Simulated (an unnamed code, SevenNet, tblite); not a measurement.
**1T (CdI2-type) HfS2: properties by level of theory**

Reference values: lattice constant a 3.635 Å (measured, temperature not stated, not corrected to a static lattice; as tabulated in Björkman (2014), arXiv:1406.2436); lattice parameter c 5.83 Å (measured, temperature not stated, zero-point anharmonic expansion removed (computed with revB86b-DF2); no thermal correction; as tabulated in Björkman (2014), arXiv:1406.2436).

| level (code) | lattice parameter a (Å) | lattice parameter c (Å) |
|---|---|---|
| GFN2-xTB (tblite) | 4.228 | 4.974 |
| SevenNet-0 (SevenNet) | 3.645 | (withheld) |
| PBEsol (unnamed code) | (withheld) | (withheld) |
| PBE-D3(BJ) (unnamed code) | 3.606 | (withheld) |
| rVV10 (unnamed code) | 3.668 | (withheld) |
| HSE06 (unnamed code) | 3.649 | 6.679 |

**Question.** Fill in the missing entries.

**Answer.** 
- SevenNet-0 (SevenNet), lattice parameter c (Å): 6.494
- PBEsol (unnamed code), lattice parameter a (Å): 3.592
- PBEsol (unnamed code), lattice parameter c (Å): 5.941
- PBE-D3(BJ) (unnamed code), lattice parameter c (Å): 5.769
- rVV10 (unnamed code), lattice parameter c (Å): 5.851

Differences from the reference values (errors of the level alone only where the reference is corrected to a static lattice):

```json
[
 {"level": "GFN2-xTB", "lattice constant a (%)": "+16.3", "lattice parameter c (%)": "-14.7"},
 {"level": "SevenNet-0", "lattice constant a (%)": "+0.28", "lattice parameter c (%)": "+11.4"},
 {"level": "PBEsol", "lattice constant a (%)": "-1.18", "lattice parameter c (%)": "+1.90"},
 {"level": "PBE-D3(BJ)", "lattice constant a (%)": "-0.80", "lattice parameter c (%)": "-1.05"},
 {"level": "rVV10", "lattice constant a (%)": "+0.91", "lattice parameter c (%)": "+0.36"},
 {"level": "HSE06", "lattice constant a (%)": "+0.39", "lattice parameter c (%)": "+14.6"}
]
```

Nearest: lattice constant a, not ranked (reference at room or unstated temperature); lattice parameter c, not ranked (reference at room or unstated temperature).

Machine-learned potentials (SevenNet-0) are trained on DFT data, which may include these solids.

Caveats: the cell comes from a level without a dispersion term, which matters for the spacing of layers, chains or molecules (PBEsol, HSE06); the method was fitted mainly to molecules (GFN2-xTB); the run uses a supercell at the zone centre in place of a k mesh (GFN2-xTB). The unnamed code's density-functional and Hartree–Fock values are scalar-relativistic unless marked +SOC, with PAW data made under PBE.

Differences are worked out from the printed values.

The computed numbers hold no vibrational or temperature effects.
